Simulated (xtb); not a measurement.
xtb input (GFN2-xTB):

```bash
xtb mol.xyz --gfn 2 --sp --chrg 0 --uhf 0
```
mol.xyz:
```
5

Si    -0.00000000     0.00000000    -0.00000000
F      0.90266225     0.93537042     0.87570553
F     -0.88062488    -0.89967856     0.93362490
F     -0.92886782     0.87391074    -0.91107724
F      0.90683044    -0.90960260    -0.89825319
```

Output:

```
-----------------------------------------------------------
     |                   =====================                   |
     |                           x T B                           |
     |                   =====================                   |
     |                         S. Grimme                         |
     |          Mulliken Center for Theoretical Chemistry        |
     |                    University of Bonn                     |
      -----------------------------------------------------------

   xtb is free software: you can redistribute it and/or modify it under
   the terms of the GNU Lesser General Public License as published by
   the Free Software Foundation, either version 3 of the License, or
   (at your option) any later version.

   xtb is distributed in the hope that it will be useful,
   but WITHOUT ANY WARRANTY; without even the implied warranty of
   MERCHANTABILITY or FITNESS FOR A PARTICULAR PURPOSE.  See the
   GNU Lesser General Public License for more details.

   Cite this work as:
   * C. Bannwarth, E. Caldeweyher, S. Ehlert, A. Hansen, P. Pracht,
     J. Seibert, S. Spicher, S. Grimme, WIREs Comput. Mol. Sci., 2020, 11,
     e01493. DOI: 10.1002/wcms.1493

   for GFN2-xTB:
   * C. Bannwarth, S. Ehlert and S. Grimme., J. Chem. Theory Comput., 2019,
     15, 1652-1671. DOI: 10.1021/acs.jctc.8b01176
   for GFN1-xTB:
   * S. Grimme, C. Bannwarth, P. Shushkov, J. Chem. Theory Comput., 2017,
     13, 1989-2009. DOI: 10.1021/acs.jctc.7b00118
   for GFN0-xTB:
   * P. Pracht, E. Caldeweyher, S. Ehlert, S. Grimme, ChemRxiv, 2019, preprint.
     DOI: 10.26434/chemrxiv.8326202.v1
   for GFN-FF:
   * S. Spicher and S. Grimme, Angew. Chem. Int. Ed., 2020, 59, 15665-15673.
     DOI: 10.1002/anie.202004239

   for ALPB and GBSA implicit solvation:
   * S. Ehlert, M. Stahn, S. Spicher, S. Grimme, J. Chem. Theory Comput.,
     2021, 17, 4250-4261. DOI: 10.1021/acs.jctc.1c00471

   for ddCOSMO and CPCM-X implicit solvation:
   * M. Stahn, S. Ehlert, S. Grimme, J. Phys. Chem. A,
     2023, XX, XXXX-XXXX. DOI: 10.1021/acs.jpca.3c04382

   for DFT-D4:
   * E. Caldeweyher, C. Bannwarth and S. Grimme, J. Chem. Phys., 2017,
     147, 034112. DOI: 10.1063/1.4993215
   * E. Caldeweyher, S. Ehlert, A. Hansen, H. Neugebauer, S. Spicher,
     C. Bannwarth and S. Grimme, J. Chem. Phys., 2019, 150, 154122.
     DOI: 10.1063/1.5090222
   * E. Caldeweyher, J.-M. Mewes, S. Ehlert and S. Grimme, Phys. Chem. Chem. Phys.
     2020, 22, 8499-8512. DOI: 10.1039/D0CP00502A

   for sTDA-xTB:
   * S. Grimme and C. Bannwarth, J. Chem. Phys., 2016, 145, 054103.
     DOI: 10.1063/1.4959605

   in the mass-spec context:
   * V. Asgeirsson, C. Bauer and S. Grimme, Chem. Sci., 2017, 8, 4879.
[...]

 SCC (total)                   0 d,  0 h,  0 min,  0.004 sec
 SCC setup                      ...        0 min,  0.000 sec (  2.408%)
 Dispersion                     ...        0 min,  0.000 sec (  0.933%)
 classical contributions        ...        0 min,  0.000 sec (  0.440%)
 integral evaluation            ...        0 min,  0.001 sec ( 16.010%)
 iterations                     ...        0 min,  0.002 sec ( 52.276%)
 molecular gradient             ...        0 min,  0.001 sec ( 24.118%)
 printout                       ...        0 min,  0.000 sec (  3.244%)

         :::::::::::::::::::::::::::::::::::::::::::::::::::::
         ::                     SUMMARY                     ::
         :::::::::::::::::::::::::::::::::::::::::::::::::::::
         :: total energy             -20.898076860897 Eh    ::
         :: gradient norm              0.002408800929 Eh/a0 ::
         :: HOMO-LUMO gap             11.200767387325 eV    ::
         ::.................................................::
         :: SCC energy               -20.964972913691 Eh    ::
         :: -> isotropic ES            0.056516279421 Eh    ::
         :: -> anisotropic ES         -0.000044432094 Eh    ::
         :: -> anisotropic XC         -0.006031615555 Eh    ::
         :: -> dispersion             -0.002172936471 Eh    ::
         :: repulsion energy           0.066896052794 Eh    ::
         :: add. restraining           0.000000000000 Eh    ::
         :: total charge              -0.000000000000 e     ::
         :::::::::::::::::::::::::::::::::::::::::::::::::::::

           -------------------------------------------------
          |                Property Printout                |
           -------------------------------------------------

    * Orbital Energies and Occupations

         #    Occupation            Energy/Eh            Energy/eV
      -------------------------------------------------------------
         1        2.0000           -0.9906741             -26.9576
       ...           ...                  ...                  ...
         4        2.0000           -0.8635938             -23.4996
         5        2.0000           -0.6666952             -18.1417
         6        2.0000           -0.5977255             -16.2649
         7        2.0000           -0.5977255             -16.2649
         8        2.0000           -0.5977255             -16.2649
         9        2.0000           -0.5717561             -15.5583
        10        2.0000           -0.5717561             -15.5583
        11        2.0000           -0.5616284             -15.2827
        12        2.0000           -0.5616284             -15.2827
        13        2.0000           -0.5616284             -15.2827
        14        2.0000           -0.5587720             -15.2050
Note: The following floating-point exceptions are signalling: IEEE_DENORMAL
normal termination of xtb
        15        2.0000           -0.5587720             -15.2050
        16        2.0000           -0.5587720             -15.2050 (HOMO)
        17                         -0.1471514              -4.0042 (LUMO)
        18                         -0.1471514              -4.0042
        19                         -0.1471514              -4.0042
        20                          0.0274133               0.7460
        21                          0.0274133               0.7460
        22                          0.2927253               7.9655
        23                          0.9750404              26.5322
        24                          0.9750404              26.5322
        25                          0.9750405              26.5322
      -------------------------------------------------------------
                  HL-Gap            0.4116206 Eh           11.2008 eV
             Fermi-level           -0.3529617 Eh           -9.6046 eV

     #   Z          covCN         q      C6AA      α(0)
     1  14 Si       2.822     0.759   163.212    28.040
     2   9 F        0.705    -0.190    11.140     3.941
     3   9 F        0.705    -0.190    11.140     3.941
     4   9 F        0.705    -0.190    11.140     3.941
     5   9 F        0.705    -0.190    11.140     3.941

 Mol. C6AA /au·bohr⁶  :        632.799783
 Mol. C8AA /au·bohr⁸  :      24916.468476
 Mol. α(0) /au        :         43.803983

Wiberg/Mayer (AO) data.
largest (>0.10) Wiberg bond orders for each atom

 ---------------------------------------------------------------------------
     #   Z sym  total        # sym  WBO       # sym  WBO       # sym  WBO
 ---------------------------------------------------------------------------
     1  14 Si   4.605 --     5 F    1.151     2 F    1.151     3 F    1.151
                             4 F    1.151
     2   9 F    1.289 --     1 Si   1.151
     3   9 F    1.289 --     1 Si   1.151
     4   9 F    1.289 --     1 Si   1.151
     5   9 F    1.289 --     1 Si   1.151
 ---------------------------------------------------------------------------

Topologies differ in total number of bonds
Writing topology from bond orders to xtbtopo.mol

molecular dipole:
                 x           y           z       tot (Debye)
 q only:        0.000      -0.000      -0.000
   full:        0.000      -0.000      -0.000       0.000
molecular quadrupole (traceless):
                xx          xy          yy          xz          yz          zz
 q only:       -0.000      -0.000      -0.000      -0.000       0.000       0.000
  q+dip:       -0.000      -0.000      -0.000      -0.000       0.000       0.000
   full:       -0.000      -0.000      -0.000      -0.000       0.000       0.000

           -------------------------------------------------
          | TOTAL ENERGY              -20.898076860897 Eh   |
          | GRADIENT NORM               0.002408800929 Eh/α |
          | HOMO-LUMO GAP              11.200767387325 eV   |
           -------------------------------------------------

------------------------------------------------------------------------
------------------------------------------------------------------------
 total:
 SCF:
```
